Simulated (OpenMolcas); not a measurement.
# C3H6O (propylene oxide): HF/def2-SV(P)

What is the vertical singlet–triplet gap of C3H6O (propylene oxide) at HF/def2-SV(P)? 

Program for the calculation: OpenMolcas 26.06.

**Experimental background.**

NIST CCCBDB quotes, for the gas: dipole moment 2.01 D.

The runs below are set against these values where they give the same quantity.

## (1) The system as given

C3H6O has 10 atoms, charge 0, and is taken as a singlet. SMILES: `CC1CO1`. The coordinates come from a PBE0-D4/def2-TZVP relaxation.

Bond lengths: C1–C2 1.495 Å, C2–C3 1.459 Å, C2–O4 1.420 Å, C3–O4 1.418 Å, C1–H5 1.091 Å, C1–H6 1.093 Å, C1–H7 1.093 Å, C2–H8 1.090 Å, C3–H9 1.088 Å, C3–H10 1.087 Å. Some angles: C1–C2–C3 122.2°, C1–C2–O4 116.7°, C3–C2–O4 59.0°, C2–C3–O4 59.1°, C2–O4–C3 61.9°, C1–C2–H8 115.7°, C3–C2–H8 117.1°, O4–C2–H8 113.3°, C2–C1–H5 110.5°, C2–C1–H6 110.6°.

## (2) A single-point energy at HF/def2-SV(P)

job.input

```
* C3H6O Hartree-Fock

&GATEWAY
 BasLib = $CurrDir
 Coord
 10
 angstrom
 C        0.210800       0.403200      -1.162600
 C        0.448800      -0.233800       0.169000
 C       -0.546800      -0.202400       1.234900
 O       -0.330600      -1.380700       0.475800
 H       -0.858600       0.462700      -1.372600
 H        0.629100       1.412900      -1.185300
 H        0.685000      -0.176600      -1.958300
 H        1.492600      -0.328400       0.468200
 H       -1.496300       0.297800       1.056000
 H       -0.234000      -0.254600       2.274900
 Basis = def2-SVP
 Group = NoSym

&SEWARD

&SCF
 PrOrbitals = 1 1
```

The basis set def2-SV(P) is read from a file made from the Basis Set Exchange's data (not shown).

Launch:

```console
$ export MOLCAS_MEM=1860
$ pymolcas job.input > job.log
```

Standard output:

```text
--- Start Module: gateway ---
[...]
--- Stop Module: gateway /rc=_RC_ALL_IS_WELL_ ---
--- Start Module: seward ---
[...]
      Basis functions           68
--- Stop Module: seward /rc=_RC_ALL_IS_WELL_ ---
[...]
--- Start Module: scf ---
[...]
       Convergence after  11 Iterations
[...]
::    Total SCF energy                               -191.7480590370
[...]
      Total spin, S                                     0.0000000000
[...]
      Total electronic charge=   32.000000
      Total            charge=   -0.000000
[...]
      Dipole Moment (debye):
      Origin of the operator (angstrom)=   -0.0640   -0.3628    0.1686
                   X=  5.8027E-01               Y=  2.2826E+00               Z=  2.1602E-01           Total=  2.3651E+00
      Quadrupole Moment (debye*angstrom):
[...]
--- Stop Module: scf /rc=_RC_ALL_IS_WELL_ ---
[...]
```

Wall time 3.3 s (1 thread of Arm Neoverse V1, shared host); peak memory 0.41 GiB.

## (3) The triplet at the same level

job.input

```
&GATEWAY
BASLIB=$CurrDir
COORD
10
angstrom
C        0.210800       0.403200      -1.162600
C        0.448800      -0.233800       0.169000
C       -0.546800      -0.202400       1.234900
O       -0.330600      -1.380700       0.475800
H       -0.858600       0.462700      -1.372600
H        0.629100       1.412900      -1.185300
H        0.685000      -0.176600      -1.958300
H        1.492600      -0.328400       0.468200
H       -1.496300       0.297800       1.056000
H       -0.234000      -0.254600       2.274900
BASIS=def2-SVP
GROUP=NoSym
&SEWARD
&SCF
UHF
SPIN=3
PRORBITALS=1 1
```

The basis set def2-SV(P) is read from a file made from the Basis Set Exchange's data (not shown).

Launch:

```console
$ export MOLCAS_MEM=1860
$ pymolcas job.input > job.log
```

Standard output:

```text
--- Start Module: gateway ---
[...]
--- Stop Module: gateway /rc=_RC_ALL_IS_WELL_ ---
--- Start Module: seward ---
[...]
      Basis functions           68
--- Stop Module: seward /rc=_RC_ALL_IS_WELL_ ---
[...]
--- Start Module: scf ---
[...]
       Convergence after  27 Iterations
[...]
::    Total SCF energy                               -191.4538586976
[...]
      Total spin, S                                     1.0055316398
[...]
      Total electronic charge=   32.000000
      Total            charge=   -0.000000
[...]
      Dipole Moment (debye):
      Origin of the operator (angstrom)=   -0.0640   -0.3628    0.1686
                   X=  1.4762E+00               Y=  1.1525E-01               Z= -1.6955E+00           Total=  2.2511E+00
      Quadrupole Moment (debye*angstrom):
[...]
--- Stop Module: scf /rc=_RC_ALL_IS_WELL_ ---
[...]
```

It took 5.1 s on 1 thread of Arm Neoverse V1, shared host; peak memory 0.41 GiB.

## (4) Summary of results

Level: HF/def2-SV(P).

```
                                        quantity          value
                           singlet: total energy  -191.74806 Eh
                          singlet: dipole moment         2.37 D
                            singlet: HOMO energy      -11.88 eV
                            singlet: LUMO energy        5.04 eV
                          singlet: HOMO–LUMO gap       16.92 eV
                           triplet: total energy  -191.45386 Eh
                          triplet: dipole moment         2.25 D
     triplet: HOMO energy (highest over α and β)       -2.43 eV
      triplet: LUMO energy (lowest over α and β)        1.46 eV
                                   triplet: ⟨S²⟩          2.017
vertical energy of the triplet above the singlet       8.006 eV
```

At this shape the triplet lies 8.01 eV (772 kJ/mol) above the singlet. Mulliken charges (singlet) run from -0.49 on O4 to +0.14 on H7; they depend strongly on the basis. At HF/def2-SV(P): The measured dipole moment is 2.01 D (NIST CCCBDB); the computed value is 0.36 D (18 %) too high.
